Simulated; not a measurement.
# PH4+ (singlet): one geometry, many settings at scale of all distances = 1.993

Aim: run PH4+ (singlet) at one geometry under a spread of methods and options, and see what each costs and gives.

Program: an electronic-structure code, Gaussian basis. Level of theory: the settings change from run to run. These are calculated values, not measurements.

15 further runs of the same task are left out: 4 for a known fault of the program, 8 that didn't finish, 3 set aside as unsound or not needed.

### Step 1. The geometry

The geometry derives from a PBE0/def2-TZVP stationary point (not a proven minimum). All distances are scaled together.

5 atoms, charge 1, spin multiplicity 1.

Atoms are counted from 1 here; the program's logs count them from 0.

No contacts short enough for the rule that draws bonds.

### Step 2. CCSDT(Q) on RHF/6-31G

in.yaml

```yaml
crystal:
  periodic: [false, false, false]
  atoms:
    - {symbol: P, position_ang: [0.000000, 0.000000, 0.000000]}
    - {symbol: H, position_ang: [1.608696, 1.614894, 1.611343]}
    - {symbol: H, position_ang: [-1.616281, -1.606713, 1.611930]}
    - {symbol: H, position_ang: [-1.607002, 1.608387, -1.619520]}
    - {symbol: H, position_ang: [1.614587, -1.616569, -1.603753]}
basis:
  gaussian: {orbitals: 6-31G}
total_charge: 1
magnetization: {spin_polarized: false}
correlation: {method: ccsdt_q, electrons: outside_noble_gas}
accuracy: high
output: {forces: true}
```

Started as:

```sh
$ dft run in.yaml --threads 1 --pin off --events-out ev --progress --plain --max-ram 2393MiB
```

The log of the run, cut to the lines that bear on the results:

```text
Functional definition: HF
  name "HF"
  cite "Fock, Z. Phys. 61, 126 (1930) doi:10.1007/BF01340294"
  parent pbe
[...]
444 factors; integrals over basis functions are off by at most 4.4e-9 eV
[...]
mean field -9307.57296224 eV, -342.0469974629 hartree, gradient 9.7e-8 eV, S^2 0.000000; 6 other end points of the search recorded, 0 dependent functions left out; unrestricted orbitals would lower it
[...]
determinant -9307.57296224 eV, -342.0469974629 hartree, with singles and doubles -9315.14806502 eV, -342.3253773554 hartree
determinant -9304.29824315 eV, -341.9266537561 hartree, with singles and doubles -9314.56759507 eV, -342.3040454781 hartree
determinant -9304.28767304 eV, -341.9262653114 hartree, with singles and doubles -9313.78583619 eV, -342.2753163694 hartree
determinant -9300.74062642 eV, -341.7959137524 hartree, with no singles and doubles
[...]
unrestricted determinant -9315.20620280 eV, -342.3275138792 hartree, S^2 2.8086
5 core orbitals not correlated: weight in the atoms' cores, before any rotation towards them, 1.000 or more for the frozen orbitals, at most 0.000 for the correlated occupied ones
reference -9307.57296224 eV, -342.0469974629 hartree; 4, 4 occupied and 12, 12 virtual orbitals, 444 factors
second order -5.25564891 eV of doubles, -0.00000000 eV of singles
cycle   1  -6.06942937 eV  change   -8.1e-1 eV  update   2.7e-1
[...]
cycle  53  -8.66510661 eV  change   4.7e-10 eV  update  5.2e-10
perturbative correction -0.23616977 eV, -0.0086790791 hartree
[...]
Total energy: -9316.47423862 eV, -342.3741133364 hartree
Atom 0 at     0.000000     0.000000     0.000000 Å, force     0.000000    -0.000000    -0.000000 eV/Å
Atom 1 at     1.608696     1.614894     1.611343 Å, force    -0.425112    -0.426750    -0.425811 eV/Å
Atom 2 at    -1.616281    -1.606713     1.611930 Å, force     0.427116     0.424588    -0.425966 eV/Å
Atom 3 at    -1.607002     1.608387    -1.619520 Å, force     0.424664    -0.425030     0.427972 eV/Å
Atom 4 at     1.614587    -1.616569    -1.603753 Å, force    -0.426669     0.427192     0.423806 eV/Å
Dipole moment:    -0.000000     0.000000    -0.000000 e Å
```

Wall time 2.2 s (1 thread of Arm Neoverse V2, shared host).

From the report: correlation -8.9013 eV; T1 0.072; largest double amplitude 0.31.

### Step 3. CCSD(T) on RHF/def2-mTZVP

Edit in.yaml of step 2 so:

```diff
@@ -9,7 +9,6 @@
 basis:
-  gaussian: {orbitals: 6-31G}
+  gaussian: {orbitals: def2-mTZVP}
 total_charge: 1
 magnetization: {spin_polarized: false}
-correlation: {method: ccsdt_q, electrons: outside_noble_gas}
-accuracy: high
-output: {forces: true}
+correlation: {method: ccsd_t, electrons: outside_noble_gas}
+scf: {omitted_lower_state_checks: [cluster_reference]}
```

Same command.

The log of the run, cut to the lines that bear on the results:

```text
Functional definition: HF
  name "HF"
  cite "Fock, Z. Phys. 61, 126 (1930) doi:10.1007/BF01340294"
  parent pbe
[...]
321 factors; integrals over basis functions are off by at most 2.4e-4 eV
[...]
mean field -9308.30041389 eV, -342.0737308180 hartree, gradient 2.3e-6 eV, S^2 0.000000; 4 other end points of the search recorded, 0 dependent functions left out; unrestricted orbitals would lower it
5 core orbitals not correlated: weight in the atoms' cores, before any rotation towards them, 1.000 or more for the frozen orbitals, at most 0.000 for the correlated occupied ones
reference -9308.30041389 eV, -342.0737308180 hartree; 4, 4 occupied and 25, 25 virtual orbitals, 321 factors
second order -6.33031291 eV of doubles, -0.00000000 eV of singles
cycle   1  -7.03517815 eV  change   -7.0e-1 eV  update   2.3e-1
[...]
cycle  15  -8.56398400 eV  change   -7.9e-7 eV  update   6.6e-7
perturbative correction -1.19527646 eV, -0.0439255999 hartree
WARN: the results are in doubt because among natural orbitals full CI differs from the method by -0.478 eV
Total energy: -9318.05967436 eV, -342.4323770251 hartree
In doubt: among natural orbitals full CI differs from the method by -0.478 eV
Checks for a lower state left out: cluster_reference
```

Run time: 0.39 s. Hardware: 1 thread of Arm Neoverse V2, shared host.

From the report: correlation -9.7593 eV; T1 0.051; largest double amplitude 0.24. Mind the lines of doubt at the end of the log.

### Step 4. HF/6-31G

Edit in.yaml of step 3 so:

```diff
@@ -9,6 +9,7 @@
 basis:
-  gaussian: {orbitals: def2-mTZVP}
+  gaussian: {orbitals: 6-31G}
 total_charge: 1
-magnetization: {spin_polarized: false}
-correlation: {method: ccsd_t, electrons: outside_noble_gas}
-scf: {omitted_lower_state_checks: [cluster_reference]}
+magnetization: {spin_polarized: true, initial_magnetization: 0}
+hamiltonian: {xc: hf}
+scf: {lower_state_search: full}
+output: {orbitals: {seedname: orbitals}}
```

Launched as before.

The log of the run, cut to the lines that bear on the results:

```text
Functional definition: HF
  name "HF"
  cite "Fock, Z. Phys. 61, 126 (1930) doi:10.1007/BF01340294"
  parent pbe
[...]
268 factors; integrals over basis functions are off by at most 1.9e-4 eV
[...]
mean field -9315.20607072 eV, -342.3275090256 hartree, gradient 1.4e-6 eV, S^2 2.808560; 22 other end points of the search recorded, 0 dependent functions left out
reference -9315.20607072 eV, -342.3275090256 hartree; 9, 9 occupied and 12, 12 virtual orbitals, 268 factors
Total energy: -9315.20607072 eV, -342.3275090256 hartree
```

Run time: 0.51 s. Hardware: 1 thread of Arm Neoverse V2, shared host.

From the report: ⟨S²⟩ of the determinant 2.809 (pure singlet: 0.00). The determinant is far from a pure spin state, so its energy mixes those of several spin states (harmless only where they are near-degenerate, as at dissociation).

### Step 5. CCSDT(Q) on RHF/STO-3G

Edit in.yaml of step 4 so:

```diff
@@ -9,7 +9,5 @@
 basis:
-  gaussian: {orbitals: 6-31G}
+  gaussian: {orbitals: STO-3G}
 total_charge: 1
-magnetization: {spin_polarized: true, initial_magnetization: 0}
-hamiltonian: {xc: hf}
-scf: {lower_state_search: full}
-output: {orbitals: {seedname: orbitals}}
+magnetization: {spin_polarized: false}
+correlation: {method: ccsdt_q, electrons: outside_noble_gas}
```

Launched as before.

The log of the run, cut to the lines that bear on the results:

```text
Functional definition: HF
  name "HF"
  cite "Fock, Z. Phys. 61, 126 (1930) doi:10.1007/BF01340294"
  parent pbe
[...]
188 factors; integrals over basis functions are off by at most 2.2e-8 eV
[...]
mean field -9196.80807208 eV, -337.9764628286 hartree, gradient 1.4e-6 eV, S^2 0.000000; 10 other end points of the search recorded, 0 dependent functions left out; unrestricted orbitals would lower it
[...]
determinant -9196.80807208 eV, -337.9764628286 hartree, with singles and doubles -9208.95168482 eV, -338.4227323654 hartree
determinant -9194.19604112 eV, -337.8804724612 hartree, with singles and doubles -9207.59613227 eV, -338.3729167281 hartree
determinant -9194.16036100 eV, -337.8791612412 hartree, with singles and doubles -9208.33749378 eV, -338.4001612612 hartree
determinant -9191.54994614 eV, -337.7832302643 hartree, with no singles and doubles
unrestricted determinant -9211.04691214 eV, -338.4997305494 hartree, S^2 2.9170
5 core orbitals not correlated: weight in the atoms' cores, before any rotation towards them, 1.000 or more for the frozen orbitals, at most 0.000 for the correlated occupied ones
reference -9196.80807208 eV, -337.9764628286 hartree; 4, 4 occupied and 4, 4 virtual orbitals, 188 factors
second order -9.48245202 eV of doubles, -0.00000000 eV of singles
cycle   1  -9.20707461 eV  change    -2.8e0 eV  update   3.2e-1
[...]
cycle  29  -14.22214421 eV  change    5.6e-8 eV  update   1.4e-7
perturbative correction -0.77591900 eV, -0.0285144975 hartree
WARN: these amplitudes may be one of several solutions (largest doubles amplitude 0.37, level shift 3.54 eV)
Total energy: -9211.80613530 eV, -338.5276314856 hartree
```

Wall time 0.9 s (1 thread of Arm Neoverse V2, shared host).

From the report: correlation -14.9981 eV; T1 0.049; largest double amplitude 0.37. The report flags that the cluster equations may have other roots.

### Step 6. BCCD/6-31G

Edit in.yaml of step 5 so:

```diff
@@ -9,5 +9,7 @@
 basis:
-  gaussian: {orbitals: STO-3G}
+  gaussian: {orbitals: 6-31G}
 total_charge: 1
 magnetization: {spin_polarized: false}
-correlation: {method: ccsdt_q, electrons: outside_noble_gas}
+hamiltonian: {xc: {name: B3LYP}}
+correlation: {method: bccd, electrons: outside_noble_gas}
+accuracy: high
```

The command is unchanged.

The log of the run, cut to the lines that bear on the results:

```text
Functional definition: B3LYP
  name "B3LYP"
  cite "Stephens, Devlin, Chabalowski & Frisch, J. Phys. Chem. 98, 11623 (1994) doi:10.1021/j100096a001"
  cite "Becke, Phys. Rev. A 38, 3098 (1988) doi:10.1103/PhysRevA.38.3098"
  cite "Lee, Yang & Parr, Phys. Rev. B 37, 785 (1988) doi:10.1103/PhysRevB.37.785"
  cite "Vosko, Wilk & Nusair, Can. J. Phys. 58, 1200 (1980) doi:10.1139/p80-159"
[...]
444 factors; integrals over basis functions are off by at most 4.4e-9 eV
[...]
mean field -9330.27215895 eV, -342.8811775558 hartree, gradient 8.4e-9 eV, S^2 0.000000; 0 other end points of the search recorded, 0 dependent functions left out; unrestricted orbitals would lower it
[...]
unrestricted determinant -9315.20620280 eV, -342.3275138793 hartree, S^2 2.8086
5 core orbitals not correlated: weight in the atoms' cores, before any rotation towards them, 1.000 or more for the frozen orbitals, at most 0.000 for the correlated occupied ones
reference -9306.98427382 eV, -342.0253635623 hartree; 4, 4 occupied and 12, 12 virtual orbitals, 444 factors
second order -6.04637759 eV of doubles, -0.45617494 eV of singles
cycle   1  -6.67302371 eV  change   -2.5e-1 eV  update   2.4e-1
[...]
cycle  50  -8.10988044 eV  change  -1.1e-10 eV  update  2.4e-10
WARN: the results are in doubt because among natural orbitals full CI differs from the method by -1.292 eV
WARN: the method's energy lies above the unrestricted determinant's, so it is not that of the lowest state
Total energy: -9315.09415426 eV, -342.3233961713 hartree
In doubt: among natural orbitals full CI differs from the method by -1.292 eV
```

It took 1.5 s on 1 thread of Arm Neoverse V2, shared host.

From the report: correlation -8.1099 eV; largest double amplitude 0.26. The program marks this result as in doubt; its last lines say why.

### Step 7. CCSD on RHF/6-31G

Edit in.yaml of step 6 so:

```diff
@@ -12,4 +12,4 @@
 magnetization: {spin_polarized: false}
-hamiltonian: {xc: {name: B3LYP}}
-correlation: {method: bccd, electrons: outside_noble_gas}
-accuracy: high
+correlation: {method: ccsd, electrons: outside_noble_gas, diis_vectors: 2}
+scf: {lower_state_search: off}
+output: {forces: true}
```

The command is unchanged.

The log of the run, cut to the lines that bear on the results:

```text
Functional definition: HF
  name "HF"
  cite "Fock, Z. Phys. 61, 126 (1930) doi:10.1007/BF01340294"
  parent pbe
[...]
268 factors; integrals over basis functions are off by at most 1.9e-4 eV
[...]
mean field -9307.57272789 eV, -342.0469888505 hartree, gradient 2.0e-6 eV, S^2 0.000000; 0 other end points of the search recorded, 0 dependent functions left out; unrestricted orbitals would lower it
5 core orbitals not correlated: weight in the atoms' cores, before any rotation towards them, 1.000 or more for the frozen orbitals, at most 0.000 for the correlated occupied ones
reference -9307.57272789 eV, -342.0469888505 hartree; 4, 4 occupied and 12, 12 virtual orbitals, 268 factors
second order -5.25560022 eV of doubles, -0.00000000 eV of singles
cycle   1  -6.06950826 eV  change   -8.1e-1 eV  update   2.5e-1
[...]
cycle  21  -7.57795339 eV  change   -6.1e-7 eV  update   1.8e-6
[...]
Total energy: -9315.15068128 eV, -342.3254735010 hartree
Atom 0 at     0.000000     0.000000     0.000000 Å, force    -0.000000     0.000000    -0.000000 eV/Å
Atom 1 at     1.608696     1.614894     1.611343 Å, force    -0.730417    -0.733232    -0.731619 eV/Å
Atom 2 at    -1.616281    -1.606713     1.611930 Å, force     0.733861     0.729517    -0.731886 eV/Å
Atom 3 at    -1.607002     1.608387    -1.619520 Å, force     0.729648    -0.730277     0.735332 eV/Å
Atom 4 at     1.614587    -1.616569    -1.603753 Å, force    -0.733092     0.733991     0.728173 eV/Å
Dipole moment:     0.000000    -0.000000    -0.000000 e Å
Checks for a lower state left out: starts, cluster_reference, orbital_swaps, neighbouring_geometries, increment
```

Run time: 0.18 s. Hardware: 1 thread of Arm Neoverse V2, shared host.

From the report: correlation -7.5780 eV; T1 0.051; largest double amplitude 0.26.

### Step 8. CISD/6-31G

Edit in.yaml of step 7 so:

```diff
@@ -9,7 +9,5 @@
 basis:
-  gaussian: {orbitals: 6-31G}
+  gaussian: {orbitals: 6-31G, fitting: {mean_field: def2-universal-jkfit}, point_charges: [{charge: -1.00, position_ang: [5.020, -0.811, 0.133]}]}
 total_charge: 1
-magnetization: {spin_polarized: false}
-correlation: {method: ccsd, electrons: outside_noble_gas, diis_vectors: 2}
-scf: {lower_state_search: off}
+correlation: {active_space: {ras: {orbitals: [9, 0, 12], electrons: 18, max_holes: 2, max_particles: 2}, fixed_orbitals: true}}
 output: {forces: true}
```

Launched as before.

The log of the run, cut to the lines that bear on the results:

```text
Functional definition: HF
  name "HF"
  cite "Fock, Z. Phys. 61, 126 (1930) doi:10.1007/BF01340294"
  parent pbe
[...]
200 factors; integrals over basis functions are off by at most 1.8e-1 eV
[...]
mean field -9310.46089171 eV, -342.1531269131 hartree, gradient 1.5e-6 eV, S^2 0.000000; 2 other end points of the search recorded, 0 dependent functions left out
reference -9310.46089171 eV, -342.1531269131 hartree; 9, 9 occupied and 12, 12 virtual orbitals, 200 factors
state -9316.34258269 eV, -342.3692750701 hartree
[...]
Total energy: -9316.34258269 eV, -342.3692750701 hartree
Atom 0 at     0.000000     0.000000     0.000000 Å, force     0.250986    -0.044356    -0.000635 eV/Å
Atom 1 at     1.608696     1.614894     1.611343 Å, force    -0.955004    -1.107846    -1.074858 eV/Å
Atom 2 at    -1.616281    -1.606713     1.611930 Å, force     1.060470     1.062721    -1.056254 eV/Å
Atom 3 at    -1.607002     1.608387    -1.619520 Å, force     1.042992    -1.050765     1.068893 eV/Å
Atom 4 at     1.614587    -1.616569    -1.603753 Å, force    -0.845925     1.076211     1.125103 eV/Å
Dipole moment:     0.405153    -0.090447    -0.052916 e Å
```

It took 0.63 s on 1 thread of Arm Neoverse V2, shared host.

From the report: 16,633 determinants.

### Step 9. CCSDT on UHF/6-31G

in.yaml

```yaml
crystal:
  periodic: [false, false, false]
  atoms:
    - {symbol: P, position_ang: [0.000000, 0.000000, 0.000000]}
    - {symbol: H, position_ang: [1.608696, 1.614894, 1.611343]}
    - {symbol: H, position_ang: [-1.616281, -1.606713, 1.611930]}
    - {symbol: H, position_ang: [-1.607002, 1.608387, -1.619520]}
    - {symbol: H, position_ang: [1.614587, -1.616569, -1.603753]}
basis:
  gaussian: {orbitals: 6-31G, point_charges: [{charge: -1.00, position_ang: [4.562, 0.159, -0.164]}]}
total_charge: 1
magnetization: {spin_polarized: true, initial_magnetization: 0}
correlation: {method: ccsdt, electrons: outside_noble_gas}
scf: {omitted_lower_state_checks: [cluster_reference]}
output: {forces: true}
```

Launched as before.

The log of the run, cut to the lines that bear on the results:

```text
Functional definition: HF
  name "HF"
  cite "Fock, Z. Phys. 61, 126 (1930) doi:10.1007/BF01340294"
  parent pbe
[...]
441 factors; integrals over basis functions are off by at most 4.2e-8 eV
[...]
mean field -9318.40152652 eV, -342.4449398601 hartree, gradient 1.5e-6 eV, S^2 2.813800; 16 other end points of the search recorded, 0 dependent functions left out
5 core orbitals not correlated: weight in the atoms' cores, before any rotation towards them, 1.000 or more for the frozen orbitals, at most 0.000 for the correlated occupied ones
reference -9318.40152652 eV, -342.4449398601 hartree; 4, 4 occupied and 12, 12 virtual orbitals, 441 factors
second order -0.43856784 eV of doubles, -0.00000000 eV of singles
cycle   1  -0.59029315 eV  change   -1.5e-1 eV  update   4.3e-2
[...]
cycle  18  -1.08078752 eV  change   -2.6e-7 eV  update   9.3e-8
WARN: the results are in doubt because among natural orbitals full CI differs from the method by -0.193 eV
[...]
Total energy: -9319.48231404 eV, -342.4846580688 hartree
Atom 0 at     0.000000     0.000000     0.000000 Å, force     0.728564     0.075836     0.031320 eV/Å
Atom 1 at     1.608696     1.614894     1.611343 Å, force    -0.407944    -0.482783    -0.490251 eV/Å
Atom 2 at    -1.616281    -1.606713     1.611930 Å, force     0.341840     0.341673    -0.336688 eV/Å
Atom 3 at    -1.607002     1.608387    -1.619520 Å, force     0.347061    -0.340663     0.349546 eV/Å
Atom 4 at     1.614587    -1.616569    -1.603753 Å, force    -0.313875     0.449026     0.434180 eV/Å
Dipole moment:     0.236979    -0.018998    -0.026097 e Å
In doubt: among natural orbitals full CI differs from the method by -0.193 eV
Checks for a lower state left out: cluster_reference
```

Wall time 8 s (1 thread of Arm Neoverse V2, shared host).

From the report: ⟨S²⟩ of the determinant 2.814 (pure singlet: 0.00); correlation -1.0808 eV; T1 0.094; largest double amplitude 0.33. The determinant is far from a pure spin state, so its energy mixes those of several spin states (harmless only where they are near-degenerate, as at dissociation). The program marks this result as in doubt; its last lines say why.

### Step 10. CASSCF(12,8)/6-31G

in.yaml

```yaml
crystal:
  periodic: [false, false, false]
  atoms:
    - {symbol: P, position_ang: [0.000000, 0.000000, 0.000000]}
    - {symbol: H, position_ang: [1.608696, 1.614894, 1.611343]}
    - {symbol: H, position_ang: [-1.616281, -1.606713, 1.611930]}
    - {symbol: H, position_ang: [-1.607002, 1.608387, -1.619520]}
    - {symbol: H, position_ang: [1.614587, -1.616569, -1.603753]}
basis:
  gaussian: {orbitals: 6-31G}
total_charge: 1
correlation: {active_space: {window: {electrons: 12, orbitals: 8}, states: [{multiplicity: 1, weights: [1, 0.5, 1]}], root: 1}}
```

Same command.

The log of the run:

```text
Functional definition: HF
  name "HF"
  cite "Fock, Z. Phys. 61, 126 (1930) doi:10.1007/BF01340294"
  parent pbe
  exchange = exact_x
  correlation = 0
441 factors; integrals over basis functions are off by at most 4.2e-8 eV
mean field evaluation 1: about -9302.1260 eV, gradient 3.1e1 eV
mean field evaluation 2: about -9302.1247 eV, gradient 3.1e1 eV
mean field evaluation 4: about -9307.5708 eV, gradient 6.6e-1 eV
mean field evaluation 8: about -9307.5730 eV, gradient 1.0e-5 eV
mean field evaluation 16: about -9300.7469 eV, gradient 2.8e-3 eV
mean field evaluation 32: about -9304.2877 eV, gradient 2.6e-1 eV
mean field evaluation 64: about -9301.4620 eV, gradient 4.5e0 eV
mean field -9307.57296224 eV, -342.0469974629 hartree, gradient 2.2e-6 eV, S^2 0.000000; 4 other end points of the search recorded, 0 dependent functions left out
reference -9307.57296224 eV, -342.0469974629 hartree; 9, 9 occupied and 12, 12 virtual orbitals, 441 factors
state -9312.86798805 eV, -342.2415860721 hartree
state -9312.42364974 eV, -342.2252569406 hartree
state -9311.17238318 eV, -342.1792737425 hartree
Total energy: -9312.42364974 eV, -342.2252569406 hartree
```

It took 8.5 s on 1 thread of Arm Neoverse V2, shared host.

From the report: 784 determinants; active occupations (of the averaged states) 2.00, 2.00, 2.00, 1.63, 1.53, 1.10, 0.93, 0.82.

### Step 11. The runs in one table

Where basis and cores are those of an earlier FCI/6-31G run (-9316.5200 eV), and the state is the same kind, the miss against it is given. † marks a result that the program doubts.

```tsv
level	correlated	functions	energy (eV)	from FCI (meV)	time
CCSDT(Q) on RHF/6-31G	outside noble gas	21	-9316.4742	45.7	2.2 s
CCSD(T) on RHF/def2-mTZVP †	outside noble gas	34	-9318.0597		0.39 s
HF/6-31G		21	-9315.2061	1313.9	0.51 s
CCSDT(Q) on RHF/STO-3G †	outside noble gas	13	-9211.8061		0.9 s
BCCD/6-31G (on B3LYP orbitals) †	outside noble gas	21	-9315.0942	1425.8	1.5 s
CCSD on RHF/6-31G	outside noble gas	21	-9315.1507	1369.3	0.18 s
CISD/6-31G (beside a point charge)	all	21	-9316.3426		0.63 s
CCSDT on UHF/6-31G (beside a point charge) †	outside noble gas	21	-9319.4823		8 s
CASSCF(12,8)/6-31G (excited root 1 of an average)		21	-9312.4236		8.5 s
```

### Step 12. Results

| quantity | value |
| --- | --- |
| runs | 9 |
| quickest | CCSD on RHF/6-31G, 0.18 s |
| slowest | CASSCF(12,8)/6-31G (excited root 1 of an average), 8.5 s |

**Reading.** Total energies in different bases, with other cores or another treatment of relativity can't be set against each other. CASSCF(12,8)/6-31G (excited root 1 of an average) took 47 times as long as CCSD on RHF/6-31G; the jobs differ in more than the method. Among the correlated runs with a miss given, it spans +46 to +1426 meV. Hartree-Fock, CASSCF and CASCI lack dynamic correlation by design. Cores frozen from Kohn-Sham orbitals shift the total energy.
